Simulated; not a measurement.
# The cluster Mg2H (doublet): single points with varied inputs

How do the results and run time of the cluster Mg2H (doublet) respond when the settings are drawn wide?

Method: the settings change from run to run; program: unnamed code, Gaussian basis.

## 1. The relaxed structure

The geometry comes from an earlier relaxation with PBE0-D4 in a triple-zeta def2 set; it is a stationary point.

3 atoms, charge 0, spin multiplicity 2.

Atoms are counted from 1 here; the program's logs count them from 0.

Bond lengths: Mg1–Mg2 3.050 Å, Mg2–H3 1.735 Å. Angles: Mg1–Mg2–H3 179.5°.

## 2. HSE06/def2-mTZVPP

This run has a grid of angular degree 47, finite nuclei, a point charge of 2.00 e beside it.

Contents of in.yaml:

```yaml
crystal:
  periodic: [false, false, false]
  atoms:
    - {symbol: Mg, position_ang: [0.515209, -1.030065, -2.344099]}
    - {symbol: Mg, position_ang: [-0.081850, 0.176274, 0.392811]}
    - {symbol: H, position_ang: [-0.433358, 0.853791, 1.951288]}
basis:
  gaussian: {orbitals: def2-mTZVPP, final_grid: {core_spheres: 20, valence_spheres: 16, degree: 47}, nuclear_model: gaussian, point_charges: [{charge: 2.00, position_ang: [3.505, -0.851, 0.668]}]}
magnetization: {spin_polarized: true, initial_magnetization: 1}
hamiltonian: {xc: {name: HSE06}}
scf: {omitted_lower_state_checks: [starts]}
output: {forces: true}
```

On the command line:

```bash
$ dft run in.yaml --threads 4 --pin off --events-out ev --progress --plain --max-ram 3916MiB
```

The program printed, cut to the lines that bear on the results:

```text
Functional definition: HSE06
  name "HSE06"
  cite "Heyd, Scuseria & Ernzerhof, J. Chem. Phys. 118, 8207 (2003) doi:10.1063/1.1564060"
  cite "Krukau, Vydrov, Izmaylov & Scuseria, J. Chem. Phys. 125, 224106 (2006) doi:10.1063/1.2404663"
  cite "Heyd & Scuseria, J. Chem. Phys. 120, 7274 (2004) doi:10.1063/1.1668634"
  cite "Ernzerhof & Perdew, J. Chem. Phys. 109, 3313 (1998) doi:10.1063/1.476928"
  cite "Perdew, Burke & Ernzerhof, Phys. Rev. Lett. 77, 3865 (1996) doi:10.1103/PhysRevLett.77.3865"
  parent pbe
[...]
  # The whole range is PBE's own exchange, as in plane waves. The composition of these papers is wPBEh.
[...]
341 factors; integrals over basis functions are off by at most 8.4e-4 eV
33 factors; integrals over basis functions are off by at most 2.2e-6 eV
[...]
mean field -10897.11582453 eV, -400.4616202210 hartree, gradient 4.4e-5 eV, S^2 0.763908; 0 other end points of the search recorded, 0 dependent functions left out
[...]
reference -10897.11586765 eV, -400.4616218058 hartree; 13, 12 occupied and 20, 21 virtual orbitals, 341 factors
Total energy: -10897.11586765 eV, -400.4616218058 hartree
Atom 0 at     0.515209    -1.030065    -2.344099 Å, force     0.082747    -0.132434    -0.286286 eV/Å
Atom 1 at    -0.081850     0.176274     0.392811 Å, force     0.166194    -0.032060     0.049572 eV/Å
Atom 2 at    -0.433358     0.853791     1.951288 Å, force     0.189328     0.008195     0.185393 eV/Å
Dipole moment:    -0.460025    -0.181711    -0.886654 e Å
Checks for a lower state left out: starts
```

It took 0.75 s on 4 threads of Arm Neoverse V2, shared host.

Largest force 0.326 eV/Å, dipole 4.88 D, ⟨S²⟩ 0.764.

## 3. PBE/def2-mTZVPP

Options: multiplicity 4, atoms shaken by 0.08 Å, the search for lower states set to light.

Contents of in.yaml:

```yaml
crystal:
  periodic: [false, false, false]
  atoms:
    - {symbol: Mg, position_ang: [0.538317, -1.046403, -2.327934]}
    - {symbol: Mg, position_ang: [-0.113839, 0.190909, 0.358978]}
    - {symbol: H, position_ang: [-0.509037, 0.918485, 1.945800]}
basis:
  gaussian: {orbitals: def2-mTZVPP}
magnetization: {spin_polarized: true, initial_magnetization: 3}
hamiltonian: {xc: {name: PBE}}
scf: {lower_state_search: light}
output: {forces: true}
```

Same command.

The program printed, cut to the lines that bear on the results:

```text
Functional definition: PBE
  name "PBE"
  cite "Perdew, Burke & Ernzerhof, Phys. Rev. Lett. 77, 3865 (1996) doi:10.1103/PhysRevLett.77.3865"
  parent pbe
[...]
341 factors; integrals over basis functions are off by at most 9.4e-4 eV
[...]
mean field -10891.05280516 eV, -400.2388083691 hartree, gradient 2.6e-10 eV, S^2 3.752478; 9 other end points of the search recorded, 0 dependent functions left out
[...]
reference -10891.05285463 eV, -400.2388101867 hartree; 14, 11 occupied and 19, 22 virtual orbitals, 341 factors
Total energy: -10891.05285463 eV, -400.2388101867 hartree
Atom 0 at     0.538317    -1.046403    -2.327934 Å, force    -0.140848     0.212747     0.478763 eV/Å
Atom 1 at    -0.113839     0.190909     0.358978 Å, force     0.182307    -0.199177    -0.477680 eV/Å
Atom 2 at    -0.509037     0.918485     1.945800 Å, force    -0.041460    -0.013570    -0.001083 eV/Å
Dipole moment:     0.094918    -0.203669    -0.435023 e Å
```

Run time: 5.5 s. Hardware: 4 threads of Arm Neoverse V2, shared host.

Largest force 0.549 eV/Å, dipole 2.35 D, ⟨S²⟩ 3.752.

## 4. wB97M-V/def2-mTZVP

Options: multiplicity 4, restricted open-shell orbitals, the search for lower states set to off.

Contents of in.yaml:

```yaml
crystal:
  periodic: [false, false, false]
  atoms:
    - {symbol: Mg, position_ang: [0.515209, -1.030065, -2.344099]}
    - {symbol: Mg, position_ang: [-0.081850, 0.176274, 0.392811]}
    - {symbol: H, position_ang: [-0.433358, 0.853791, 1.951288]}
basis:
  gaussian: {orbitals: def2-mTZVP}
magnetization: {spin_polarized: false, initial_magnetization: 3}
hamiltonian: {xc: {name: wB97M-V}}
scf: {lower_state_search: off}
output: {forces: true}
```

Same command.

The program printed, cut to the lines that bear on the results:

```text
Functional definition: wB97M-V
  name "wB97M-V"
  cite "Mardirossian & Head-Gordon, J. Chem. Phys. 144, 214110 (2016) doi:10.1063/1.4952647"
  cite "Becke, J. Chem. Phys. 107, 8554 (1997) doi:10.1063/1.475007"
  cite "Vydrov & Van Voorhis, J. Chem. Phys. 133, 244103 (2010) doi:10.1063/1.3521275"
  # Of w^i u^j: cxij and so on, Table III.
[...]
  gx(w, u) = 1 - cx + cx01*u + cx10*w
  gss(w, u) = css00 + css04*u^4 + css10*w + css20*w^2 + css43*w^4*u^3
  gos(w, u) = cos00 + cos10*w + (cos20 + cos21*u)*w^2 + (cos60 + cos61*u)*w^6
[...]
      + integral(e_c_pw_mod_opposite_spin*gos(b97_w_opposite, b97_u_opposite)) + vv10(b, c)
[...]
330 factors; integrals over basis functions are off by at most 2.0e-4 eV
113 factors; integrals over basis functions are off by at most 4.8e-5 eV
[...]
mean field -10896.62949694 eV, -400.4437480118 hartree, gradient 5.0e-6 eV, S^2 3.750000; 0 other end points of the search recorded, 0 dependent functions left out
[...]
reference -10896.62953759 eV, -400.4437495057 hartree; 14, 11 occupied and 17, 20 virtual orbitals, 330 factors
Total energy: -10896.62953759 eV, -400.4437495057 hartree
Atom 0 at     0.515209    -1.030065    -2.344099 Å, force     0.066650    -0.149017    -0.328716 eV/Å
Atom 1 at    -0.081850     0.176274     0.392811 Å, force     0.028515    -0.010037    -0.053832 eV/Å
Atom 2 at    -0.433358     0.853791     1.951288 Å, force    -0.095166     0.159054     0.382548 eV/Å
Dipole moment:     0.095044    -0.191087    -0.434150 e Å
Checks for a lower state left out: stability, starts, cluster_reference, orbital_swaps, neighbouring_geometries, increment
```

Run time: 2.5 s. Hardware: 4 threads of Arm Neoverse V2, shared host.

Largest force 0.425 eV/Å, dipole 2.32 D.

## 5. wB97/def2-TZVPD

Contents of in.yaml:

```yaml
crystal:
  periodic: [false, false, false]
  atoms:
    - {symbol: Mg, position_ang: [0.515209, -1.030065, -2.344099]}
    - {symbol: Mg, position_ang: [-0.081850, 0.176274, 0.392811]}
    - {symbol: H, position_ang: [-0.433358, 0.853791, 1.951288]}
basis:
  gaussian: {orbitals: def2-TZVPD}
magnetization: {spin_polarized: true, initial_magnetization: 1}
hamiltonian: {xc: {name: wB97}}
scf: {omitted_lower_state_checks: [starts]}
```

The command is unchanged.

The program printed, cut to the lines that bear on the results:

```text
Functional definition: wB97
  name "wB97"
  cite "Chai & Head-Gordon, J. Chem. Phys. 128, 084106 (2008) doi:10.1063/1.2834918"
  cite "Becke, J. Chem. Phys. 107, 8554 (1997) doi:10.1063/1.475007"
[...]
  # The coefficients of nought are those of the uniform gas.
[...]
      + integral(e_c_pw_opposite_spin*poly(b97_u_opposite, 1, cos1, cos2, cos3, cos4))
[...]
667 factors; their error is unknown
323 factors; integrals over basis functions are off by at most 3.8e-5 eV
[...]
mean field -10902.91346744 eV, -400.6746796681 hartree, gradient 4.5e-5 eV, S^2 0.761584; 0 other end points of the search recorded, 0 dependent functions left out
reference -10902.91345928 eV, -400.6746793684 hartree; 13, 12 occupied and 66, 67 virtual orbitals, 667 factors
Total energy: -10902.91345928 eV, -400.6746793684 hartree
Checks for a lower state left out: starts
```

Wall time 2.1 s (4 threads of Arm Neoverse V2, shared host).

⟨S²⟩ 0.762.

## 6. The runs in one table

```csv
level,charge,multiplicity,geometry,functions,energy (eV),time
HSE06/def2-mTZVPP,0,2,"relaxed, point charge",33,-10897.116,0.75 s
PBE/def2-mTZVPP,0,4,shaken,33,-10891.053,5.5 s
wB97M-V/def2-mTZVP,0,4,relaxed,31,-10896.630,2.5 s
wB97/def2-TZVPD,0,2,relaxed,79,-10902.913,2.1 s
```

## 7. What came out

```
quantity                      value
    runs                          4
quickest  HSE06/def2-mTZVPP, 0.75 s
 slowest     PBE/def2-mTZVPP, 5.5 s
```

What this shows: The runs differ in state or geometry as well as level, so their energies can't be set against each other. Run time spans a factor of 7, from HSE06/def2-mTZVPP to PBE/def2-mTZVPP. The jobs differ in tasks and options as well as level.
